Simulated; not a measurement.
# BN (singlet): one geometry, many settings at distance B1–N2 = 1.158 Å

Aim: run BN (singlet) at one geometry under a spread of methods and options, and see what each costs and gives.

Program: an electronic-structure code, Gaussian basis. Level of theory: the settings change from run to run. These are calculated values, not measurements.

23 further runs of the same task are left out: 2 for a known fault of the program, 16 that didn't finish, 5 set aside as unsound or not needed.

## (1) The system

The geometry derives from a PBE0/def2-TZVP stationary point (not a proven minimum). One bond is set to the value named and the two fragments are kept rigid.

2 atoms, charge 0, spin multiplicity 1.

Atoms are counted from 1 here; the program's logs count them from 0.

Bond lengths: B1–N2 1.158 Å.

As a file:

```
B     0.00000    0.00000    0.00000
N     0.00000    0.00000    1.15800
```

## (2) NEVPT2(8,6)/def2-SVPD

The input, in.yaml:

```yaml
crystal:
  periodic: [false, false, false]
  atoms:
    - {symbol: B, position_ang: [0.000000, 0.000000, 0.000000]}
    - {symbol: N, position_ang: [0.000000, 0.000000, 1.158000]}
basis:
  gaussian: {orbitals: def2-SVPD, fitting: {mean_field: def2-universal-jkfit}}
correlation: {method: sc_nevpt2, electrons: valence, active_space: {window: {electrons: 8, orbitals: 6}}}
accuracy: high
```

Command:

```console
$ dft run in.yaml --threads 1 --pin off --events-out ev --progress --plain --max-ram 2393MiB
```

What it wrote:

```text
Functional definition: HF
  name "HF"
  cite "Fock, Z. Phys. 61, 126 (1930) doi:10.1007/BF01340294"
  parent pbe
  exchange = exact_x
  correlation = 0
152 factors; integrals over basis functions are off by at most 2.2e-1 eV
mean field evaluation 1: about -2139.3280 eV, gradient 4.4e1 eV
mean field evaluation 2: about -2132.8278 eV, gradient 6.9e1 eV
mean field evaluation 4: about -2144.3921 eV, gradient 2.1e0 eV
mean field evaluation 8: about -2144.5458 eV, gradient 8.9e-4 eV
mean field evaluation 16: about -2142.3066 eV, gradient 3.8e0 eV
mean field evaluation 32: about -2141.8688 eV, gradient 4.1e0 eV
mean field -2144.54578648 eV, -78.8106040280 hartree, gradient 1.7e-8 eV, S^2 0.000000; 7 other end points of the search recorded, 0 dependent functions left out; unrestricted orbitals would lower it
reference -2144.54578648 eV, -78.8106040280 hartree; 6, 6 occupied and 34, 34 virtual orbitals, 152 factors
state -2147.44656735 eV, -78.9172057585 hartree
state -2147.44656735 eV, -78.9172057585 hartree; corrected -2151.64870675 eV, -79.0716315333 hartree
Total energy: -2151.64870675 eV, -79.0716315333 hartree
```

Wall time 1.1 s (1 thread of Arm Neoverse V2, shared host).

From the report: 225 determinants; active occupations 2.00, 2.00, 1.93, 1.58, 0.42, 0.07.

## (3) CASSCF(4,6)/6-31G*

The input, in.yaml:

```yaml
crystal:
  periodic: [false, false, false]
  atoms:
    - {symbol: B, position_ang: [0.000000, 0.000000, 0.000000]}
    - {symbol: N, position_ang: [0.000000, 0.000000, 1.158000]}
basis:
  gaussian: {orbitals: "6-31G*"}
correlation: {active_space: {window: {electrons: 4, orbitals: 6}, states: [{multiplicity: 1, weights: [0.5, 0.5, 0.5]}, {multiplicity: 3, weights: [1]}], root: 1}}
```

Same command.

What it wrote:

```text
Functional definition: HF
  name "HF"
  cite "Fock, Z. Phys. 61, 126 (1930) doi:10.1007/BF01340294"
  parent pbe
  exchange = exact_x
  correlation = 0
485 factors; integrals over basis functions are off by at most 1.3e-7 eV
mean field evaluation 1: about -2141.1502 eV, gradient 4.4e1 eV
mean field evaluation 2: about -2141.1515 eV, gradient 4.4e1 eV
mean field evaluation 4: about -2145.9847 eV, gradient 3.5e0 eV
mean field evaluation 8: about -2146.1805 eV, gradient 1.3e-1 eV
mean field evaluation 16: about -2143.6221 eV, gradient 1.2e-1 eV
mean field evaluation 32: about -2146.1802 eV, gradient 2.8e-1 eV
mean field -2146.18055326 eV, -78.8706805988 hartree, gradient 2.2e-6 eV, S^2 0.000000; 7 other end points of the search recorded, 0 dependent functions left out
reference -2146.18055326 eV, -78.8706805988 hartree; 6, 6 occupied and 24, 24 virtual orbitals, 485 factors
state -2148.94321021 eV, -78.9722063692 hartree
state -2148.92433443 eV, -78.9715126970 hartree
state -2147.83289622 eV, -78.9314030828 hartree
state -2149.56691324 eV, -78.9951270327 hartree
Total energy: -2148.92433443 eV, -78.9715126970 hartree
```

Wall time 0.87 s (1 thread of Arm Neoverse V2, shared host).

From the report: 225 determinants; active occupations (of the averaged states) 1.74, 1.35, 0.81, 0.06, 0.04, 0.00.

## (4) BCCD(T) on UHF/STO-3G

The input, in.yaml:

```yaml
crystal:
  periodic: [false, false, false]
  atoms:
    - {symbol: B, position_ang: [0.000000, 0.000000, 0.000000]}
    - {symbol: N, position_ang: [0.000000, 0.000000, 1.158000]}
basis:
  gaussian: {orbitals: STO-3G}
magnetization: {spin_polarized: true, initial_magnetization: 0}
correlation: {method: bccd_t, electrons: outside_noble_gas}
output: {forces: true}
```

Same command.

What it wrote, shortened:

```text
Functional definition: HF
  name "HF"
  cite "Fock, Z. Phys. 61, 126 (1930) doi:10.1007/BF01340294"
  parent pbe
[...]
133 factors; integrals over basis functions are off by at most 1.1e-5 eV
[...]
mean field -2120.58344336 eV, -77.9300041603 hartree, gradient 8.6e-7 eV, S^2 1.186498; 9 other end points of the search recorded, 0 dependent functions left out
determinant -2120.58344336 eV, -77.9300041603 hartree, with singles and doubles -2123.27762681 eV, -78.0290135761 hartree
determinant -2119.53440304 eV, -77.8914526395 hartree, with singles and doubles -2121.75951982 eV, -77.9732241732 hartree
determinant -2118.01065568 eV, -77.8354559571 hartree, with singles and doubles -2123.20261514 eV, -78.0262569481 hartree
determinant -2120.58344336 eV, -77.9300041603 hartree, with singles and doubles -2123.45077442 eV, -78.0353766334 hartree
determinant -2118.01065568 eV, -77.8354559571 hartree, with singles and doubles -2123.23946790 eV, -78.0276112619 hartree
2 core orbitals not correlated: weight in the atoms' cores, before any rotation towards them, 1.000 or more for the frozen orbitals, at most 0.000 for the correlated occupied ones
reference -2120.58344336 eV, -77.9300041603 hartree; 4, 4 occupied and 4, 4 virtual orbitals, 133 factors
second order -1.94748030 eV of doubles, -0.00000000 eV of singles
cycle   1  -2.87776056 eV  change   -1.0e-2 eV  update   9.6e-2
[...]
cycle  20  -2.74595592 eV  change    1.8e-6 eV  update   5.2e-7
perturbative correction -0.29231596 eV, -0.0107424133 hartree
WARN: the results are in doubt because among natural orbitals full CI differs from the method by -0.163 eV
[...]
Total energy: -2123.62171524 eV, -78.0416585925 hartree
Atom 0 at     0.000000     0.000000     0.000000 Å, force    -0.000000    -0.000000   -14.211052 eV/Å
Atom 1 at     0.000000     0.000000     1.158000 Å, force    -0.000000     0.000000    14.211052 eV/Å
Dipole moment:    -0.000000     0.000000    -0.193726 e Å
In doubt: among natural orbitals full CI differs from the method by -0.163 eV
```

It took 0.45 s on 1 thread of Arm Neoverse V2, shared host.

From the report: ⟨S²⟩ of the determinant 1.186 (pure singlet: 0.00); correlation -3.0383 eV; largest double amplitude 0.31. The determinant is far from a pure spin state, so its energy mixes those of several spin states (harmless only where they are near-degenerate, as at dissociation). The program marks this result as in doubt; its last lines say why.

## (5) BCCD on RHF/cc-pVDZ

The input, in.yaml:

```yaml
crystal:
  periodic: [false, false, false]
  atoms:
    - {symbol: B, position_ang: [0.000000, 0.000000, 0.000000]}
    - {symbol: N, position_ang: [0.000000, 0.000000, 1.158000]}
basis:
  gaussian: {orbitals: cc-pVDZ, fitting: {mean_field: def2-universal-jkfit}}
magnetization: {spin_polarized: false}
correlation: {method: bccd, electrons: outside_noble_gas}
accuracy: high
```

Same command.

What it wrote, shortened:

```text
Functional definition: HF
  name "HF"
  cite "Fock, Z. Phys. 61, 126 (1930) doi:10.1007/BF01340294"
  parent pbe
[...]
152 factors; integrals over basis functions are off by at most 3.8e-2 eV
[...]
mean field -2146.39115111 eV, -78.8784199270 hartree, gradient 2.1e-8 eV, S^2 0.000000; 7 other end points of the search recorded, 0 dependent functions left out; unrestricted orbitals would lower it
[...]
determinant -2146.39115111 eV, -78.8784199270 hartree, with singles and doubles -2153.75875687 eV, -79.1491744449 hartree
determinant -2143.94689351 eV, -78.7885951171 hartree, with singles and doubles -2149.50128402 eV, -78.9927152036 hartree
unrestricted determinant -2148.54949288 eV, -78.9577375241 hartree, S^2 1.0591
2 core orbitals not correlated: weight in the atoms' cores, before any rotation towards them, 1.000 or more for the frozen orbitals, at most 0.000 for the correlated occupied ones
reference -2146.39115111 eV, -78.8784199270 hartree; 4, 4 occupied and 22, 22 virtual orbitals, 152 factors
second order -7.00361455 eV of doubles, -0.00000000 eV of singles
cycle   1  -6.77755898 eV  change    5.9e-1 eV  update   1.5e-1
[...]
cycle  25  -7.29610963 eV  change   3.9e-10 eV  update  1.5e-10
WARN: the results are in doubt because among natural orbitals full CI differs from the method by -0.347 eV
Total energy: -2153.68726074 eV, -79.1465470106 hartree
In doubt: among natural orbitals full CI differs from the method by -0.347 eV
```

Run time: 0.6 s. Hardware: 1 thread of Arm Neoverse V2, shared host.

From the report: correlation -7.2961 eV; largest double amplitude 0.26. Mind the lines of doubt at the end of the log.

## (6) BCCD/def2-SVP

The input, in.yaml:

```yaml
crystal:
  periodic: [false, false, false]
  atoms:
    - {symbol: B, position_ang: [0.000000, 0.000000, 0.000000]}
    - {symbol: N, position_ang: [0.000000, 0.000000, 1.158000]}
basis:
  gaussian: {orbitals: def2-SVP}
magnetization: {spin_polarized: false}
hamiltonian: {xc: {name: PBE}}
correlation: {method: bccd, electrons: outside_noble_gas}
scf: {lower_state_search: off}
output: {forces: true}
```

Same command.

What it wrote, shortened:

```text
Functional definition: PBE
  name "PBE"
  cite "Perdew, Burke & Ernzerhof, Phys. Rev. Lett. 77, 3865 (1996) doi:10.1103/PhysRevLett.77.3865"
  parent pbe
[...]
288 factors; integrals over basis functions are off by at most 4.2e-4 eV
[...]
mean field -2155.26149174 eV, -79.2043989326 hartree, gradient 4.3e-7 eV, S^2 0.000000; 0 other end points of the search recorded, 0 dependent functions left out; unrestricted orbitals would lower it
2 core orbitals not correlated: weight in the atoms' cores, before any rotation towards them, 1.000 or more for the frozen orbitals, at most 0.000 for the correlated occupied ones
reference -2143.75911535 eV, -78.7816943971 hartree; 4, 4 occupied and 22, 22 virtual orbitals, 288 factors
second order -8.57189165 eV of doubles, -0.48166662 eV of singles
cycle   1  -6.19969215 eV  change     2.8e0 eV  update   3.1e-1
[...]
cycle  15  -7.92587617 eV  change    3.5e-6 eV  update   1.6e-6
[...]
Total energy: -2151.68499152 eV, -79.0729649738 hartree
Atom 0 at     0.000000     0.000000     0.000000 Å, force    -0.000000    -0.000000   -12.763431 eV/Å
Atom 1 at     0.000000     0.000000     1.158000 Å, force    -0.000000    -0.000000    12.763431 eV/Å
Dipole moment:    -0.000000     0.000000    -0.325033 e Å
Checks for a lower state left out: starts, cluster_reference, orbital_swaps, neighbouring_geometries, increment
```

It took 0.69 s on 1 thread of Arm Neoverse V2, shared host.

From the report: correlation -7.9259 eV; largest double amplitude 0.27.

## (7) CISD/STO-3G

The input, in.yaml:

```yaml
crystal:
  periodic: [false, false, false]
  atoms:
    - {symbol: B, position_ang: [0.000000, 0.000000, 0.000000]}
    - {symbol: N, position_ang: [0.000000, 0.000000, 1.158000]}
basis:
  gaussian: {orbitals: STO-3G, fitting: {mean_field: def2-universal-jkfit}}
correlation: {active_space: {ras: {orbitals: [4, 0, 4], electrons: 8, max_holes: 2, max_particles: 2}, fixed_orbitals: true}}
output: {forces: true}
```

Same command.

What it wrote, shortened:

```text
Functional definition: HF
  name "HF"
  cite "Fock, Z. Phys. 61, 126 (1930) doi:10.1007/BF01340294"
  parent pbe
[...]
152 factors; integrals over basis functions are off by at most 4.4e-3 eV
[...]
mean field -2118.01686454 eV, -77.8356841286 hartree, gradient 2.2e-7 eV, S^2 0.000000; 3 other end points of the search recorded, 0 dependent functions left out
reference -2118.01686454 eV, -77.8356841286 hartree; 6, 6 occupied and 4, 4 virtual orbitals, 152 factors
state -2122.73329620 eV, -78.0090097950 hartree
[...]
Total energy: -2122.73329620 eV, -78.0090097950 hartree
Atom 0 at     0.000000     0.000000     0.000000 Å, force    -0.000000    -0.000000   -13.358932 eV/Å
Atom 1 at     0.000000     0.000000     1.158000 Å, force     0.000000     0.000000    13.358932 eV/Å
Dipole moment:     0.000000     0.000000    -0.336783 e Å
```

Run time: 0.06 s. Hardware: 1 thread of Arm Neoverse V2, shared host.

From the report: 105 determinants.

## (8) NEVPT4(SD)(6,4)/6-31G

The input, in.yaml:

```yaml
crystal:
  periodic: [false, false, false]
  atoms:
    - {symbol: B, position_ang: [0.000000, 0.000000, 0.000000]}
    - {symbol: N, position_ang: [0.000000, 0.000000, 1.158000]}
basis:
  gaussian: {orbitals: 6-31G}
correlation: {method: fic_nevpt4_sd, electrons: valence, active_space: {window: {electrons: 6, orbitals: 4}, states: [{multiplicity: 1, weights: [1, 0.5, 1]}, {multiplicity: 3, weights: [1]}], root: 0}}
scf: {lower_state_search: light}
```

The command is unchanged.

What it wrote, shortened:

```text
Functional definition: HF
  name "HF"
  cite "Fock, Z. Phys. 61, 126 (1930) doi:10.1007/BF01340294"
  parent pbe
[...]
402 factors; integrals over basis functions are off by at most 6.7e-8 eV
[...]
mean field -2145.26667268 eV, -78.8370961070 hartree, gradient 2.9e-6 eV, S^2 0.000000; 5 other end points of the search recorded, 0 dependent functions left out; unrestricted orbitals would lower it
reference -2145.26667268 eV, -78.8370961070 hartree; 6, 6 occupied and 12, 12 virtual orbitals, 402 factors
state -2147.03016070 eV, -78.9019030962 hartree
state -2146.49822961 eV, -78.8823549895 hartree
state -2146.43470204 eV, -78.8800203943 hartree
state -2147.03016070 eV, -78.9019030962 hartree; corrected -2151.39594767 eV, -79.0623428082 hartree
state -2146.49822961 eV, -78.8823549895 hartree; corrected -2150.01111557 eV, -79.0114511671 hartree
state -2146.43470204 eV, -78.8800203943 hartree; corrected -2150.00810891 eV, -79.0113406746 hartree
state -2147.31683404 eV, -78.9124381474 hartree
state -2147.31683404 eV, -78.9124381474 hartree; corrected -2150.75639039 eV, -79.0388395118 hartree
an earlier search ended where averaged states of different weights were degenerate, so these states were given the mean of their weights and the orbitals were optimised with it; in the result, neighbours among these states lie up to 6.4e-2 eV apart
Total energy: -2151.39594767 eV, -79.0623428082 hartree
```

Wall time 0.6 s (1 thread of Arm Neoverse V2, shared host).

From the report: 6 determinants; active occupations (of the averaged states) 1.79, 1.79, 1.50, 0.93.

## (9) HF/6-31G

The input, in.yaml:

```yaml
crystal:
  periodic: [false, false, false]
  atoms:
    - {symbol: B, position_ang: [0.000000, 0.000000, 0.000000]}
    - {symbol: N, position_ang: [0.000000, 0.000000, 1.158000]}
basis:
  gaussian: {orbitals: 6-31G}
magnetization: {spin_polarized: false}
hamiltonian: {xc: hf, pseudopotentials: {relativity: none}}
output: {forces: true, orbitals: {seedname: orbitals}}
```

Same command.

What it wrote:

```text
Functional definition: HF
  name "HF"
  cite "Fock, Z. Phys. 61, 126 (1930) doi:10.1007/BF01340294"
  parent pbe
  exchange = exact_x
  correlation = 0
258 factors; integrals over basis functions are off by at most 1.1e-4 eV
mean field evaluation 1: about -2139.7468 eV, gradient 4.5e1 eV
mean field evaluation 2: about -2139.7517 eV, gradient 4.5e1 eV
mean field evaluation 4: about -2145.0314 eV, gradient 3.4e0 eV
mean field evaluation 8: about -2145.2666 eV, gradient 9.1e-2 eV
mean field evaluation 16: about -2142.4583 eV, gradient 4.1e-1 eV
mean field -2145.26661175 eV, -78.8370938680 hartree, gradient 1.1e-5 eV, S^2 0.000000; 0 other end points of the search recorded, 0 dependent functions left out
the calculation of the forces begins
reference -2145.26661175 eV, -78.8370938680 hartree; 6, 6 occupied and 12, 12 virtual orbitals, 258 factors
Total energy: -2145.26661175 eV, -78.8370938680 hartree
Atom 0 at     0.000000     0.000000     0.000000 Å, force    -0.000000    -0.000000    -9.824207 eV/Å
Atom 1 at     0.000000     0.000000     1.158000 Å, force     0.000000     0.000000     9.824207 eV/Å
Dipole moment:    -0.000000     0.000000    -0.983267 e Å
```

Wall time 0.12 s (1 thread of Arm Neoverse V2, shared host).

## (10) BCCD/aug-cc-pVDZ

The input, in.yaml:

```yaml
crystal:
  periodic: [false, false, false]
  atoms:
    - {symbol: B, position_ang: [0.000000, 0.000000, 0.000000]}
    - {symbol: N, position_ang: [0.000000, 0.000000, 1.158000]}
basis:
  gaussian: {orbitals: aug-cc-pVDZ}
magnetization: {spin_polarized: false}
hamiltonian: {xc: {name: PBE0}}
correlation: {method: bccd, electrons: outside_noble_gas}
scf: {lower_state_search: light}
```

The command is unchanged.

What it wrote, shortened:

```text
Functional definition: PBE0
  name "PBE0"
  cite "Adamo & Barone, J. Chem. Phys. 110, 6158 (1999) doi:10.1063/1.478522"
  cite "Perdew, Burke & Ernzerhof, Phys. Rev. Lett. 77, 3865 (1996) doi:10.1103/PhysRevLett.77.3865"
  parent pbe
[...]
460 factors; integrals over basis functions are off by at most 6.5e-4 eV
[...]
mean field -2156.92935945 eV, -79.2656919405 hartree, gradient 1.6e-6 eV, S^2 0.000000; 0 other end points of the search recorded, 0 dependent functions left out; unrestricted orbitals would lower it
unrestricted determinant -2148.63105153 eV, -78.9607347493 hartree, S^2 1.1445
2 core orbitals not correlated: weight in the atoms' cores, before any rotation towards them, 1.000 or more for the frozen orbitals, at most 0.000 for the correlated occupied ones
reference -2146.15597039 eV, -78.8697771949 hartree; 4, 4 occupied and 40, 40 virtual orbitals, 460 factors
second order -8.31458199 eV of doubles, -0.24384381 eV of singles
cycle   1  -6.39974148 eV  change     2.1e0 eV  update   2.7e-1
[...]
cycle  15  -7.79540753 eV  change   -5.3e-6 eV  update   1.8e-6
WARN: the results are in doubt because among natural orbitals full CI differs from the method by -0.289 eV
Total energy: -2153.95137791 eV, -79.1562531377 hartree
In doubt: among natural orbitals full CI differs from the method by -0.289 eV
```

Run time: 1.1 s. Hardware: 1 thread of Arm Neoverse V2, shared host.

From the report: correlation -7.7954 eV; largest double amplitude 0.24. The program marks this result as in doubt; its last lines say why.

## (11) The runs in one table

 † marks a result that the program doubts.

```
                                            level         correlated  functions  energy (eV)    time
                            NEVPT2(8,6)/def2-SVPD            valence         40   -2151.6487   1.1 s
CASSCF(4,6)/6-31G* (excited root 1 of an average)                            30   -2148.9243  0.87 s
                          BCCD(T) on UHF/STO-3G †  outside noble gas         10   -2123.6217  0.45 s
                            BCCD on RHF/cc-pVDZ †  outside noble gas         28   -2153.6873   0.6 s
                  BCCD/def2-SVP (on PBE orbitals)  outside noble gas         28   -2151.6850  0.69 s
                                      CISD/STO-3G            valence         10   -2122.7333  0.06 s
NEVPT4(SD)(6,4)/6-31G (lowest root of an average)            valence         18   -2151.3959   0.6 s
                                         HF/6-31G                            18   -2145.2666  0.12 s
            BCCD/aug-cc-pVDZ (on PBE0 orbitals) †  outside noble gas         46   -2153.9514   1.1 s
```

## (12) Outcome

| quantity | value |
| --- | --- |
| runs | 9 |
| quickest | CISD/STO-3G, 0.06 s |
| slowest | BCCD/aug-cc-pVDZ (on PBE0 orbitals) †, 1.1 s |

**Reading.** Total energies in different bases, with other cores or another treatment of relativity can't be set against each other. BCCD/aug-cc-pVDZ (on PBE0 orbitals) † took 18 times as long as CISD/STO-3G; the jobs differ in more than the method.
